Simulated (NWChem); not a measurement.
**C5H6 (SMILES C#CC(=C)C): HF/def2-SVP**

Aim: energy and gradient of C5H6. 

The calculation is run with NWChem 7.3.0.

**Experimental background.**

From NIST CCCBDB, for the gas: dipole moment 0.51 D.

How close the calculation comes is told below.

## (1) The structure to begin with

C5H6: 11 atoms, total charge 0, spin state singlet. SMILES: `C#CC(=C)C`. The coordinates come from a PBE0-D4/def2-TZVP relaxation.

Bond lengths: C1–C2 1.203 Å, C2–C3 1.426 Å, C3–C4 1.335 Å, C3–C5 1.500 Å, C1–H6 1.064 Å, C4–H7 1.084 Å, C4–H8 1.082 Å, C5–H9 1.093 Å, C5–H10 1.093 Å, C5–H11 1.090 Å. Some angles: C1–C2–C3 177.6°, C2–C3–C4 120.8°, C2–C3–C5 116.1°, C4–C3–C5 123.1°, C2–C1–H6 179.2°, C3–C4–H7 120.7°, C3–C4–H8 121.4°, C3–C5–H9 110.6°, C3–C5–H10 110.6°, C3–C5–H11 110.8°.

## (2) Energy and gradient at HF/def2-SVP

Contents of c5h6.nw:

```
start c5h6
memory total 2200 mb

geometry units angstroms noautosym nocenter noautoz
   C     -1.345100     1.765600     1.023600
   C     -0.786700     0.836000     0.502900
   C     -0.073000    -0.237900    -0.105500
   C     -0.718400    -1.309500    -0.570900
   C      1.416500    -0.080200    -0.182900
   H     -1.852900     2.580700     1.482100
   H     -0.174900    -2.125300    -1.033200
   H     -1.795300    -1.393800    -0.500600
   H      1.842600     0.040200     0.816500
   H      1.678700     0.815000    -0.752400
   H      1.874100    -0.947800    -0.659100
end

basis spherical bse
   * library def2-SVP
end

scf
   thresh 1e-08
   maxiter 80
end

task scf gradient
```

Command:

```console
$ nwchem c5h6.nw > c5h6.out
```

The program printed:

```text
[...]
  functions       =   100
[...]
  wavefunction    = RHF
[...]
         Total SCF energy =   -192.607167056404
      One-electron energy =   -542.419144074295
      Two-electron energy =    206.334756840258
 Nuclear repulsion energy =    143.477220177633
        Time for solution =      8.0s
[...]
                         RHF ENERGY GRADIENTS
    atom               coordinates                        gradient
                 x          y          z           x          y          z
   1 C      -2.541870   3.336500   1.934324   -0.009949   0.017622   0.009808
   2 C      -1.486647   1.579811   0.950343    0.019246  -0.030737  -0.017298
   3 C      -0.137950  -0.449566  -0.199366    0.000372   0.020016   0.009908
   4 C      -1.357579  -2.474596  -1.078845   -0.003486  -0.005742  -0.002485
   5 C       2.676797  -0.151556  -0.345631   -0.006679  -0.001039   0.000057
   6 H      -3.501473   4.876816   2.800763    0.000232  -0.000625  -0.000332
   7 H      -0.330513  -4.016235  -1.952465    0.001220  -0.000449  -0.000354
   8 H      -3.392625  -2.633900  -0.945997   -0.000825   0.000411   0.000282
   9 H       3.482009   0.075967   1.542961    0.000155   0.000652   0.000923
  10 H       3.172283   1.540127  -1.421830   -0.000002   0.001026   0.000005
  11 H       3.541535  -1.791082  -1.245518   -0.000284  -0.001135  -0.000513
[...]
```

It took 9.9 s on 1 thread of AMD EPYC 9R45 (Zen 5), shared host; peak memory 0.1 GiB.

## (3) Outcome

Level: HF/def2-SVP.

| quantity | value |
| --- | --- |
| total energy | -192.60717 Eh |
| dipole moment | 0.47 D |
| HOMO energy | -9.21 eV |
| LUMO energy | 3.31 eV |
| HOMO–LUMO gap | 12.52 eV |
| largest force on an atom | 2.066 eV/Å |

Mulliken charges run from -0.33 on C1 to +0.21 on C2; they depend strongly on the basis. The largest force is 2.07 eV/Å: the shape isn't a stationary point for this species at this level. Experiment gives 0.51 D for the dipole moment (NIST CCCBDB), so the computed value is 0.04 D (9 %) too low.
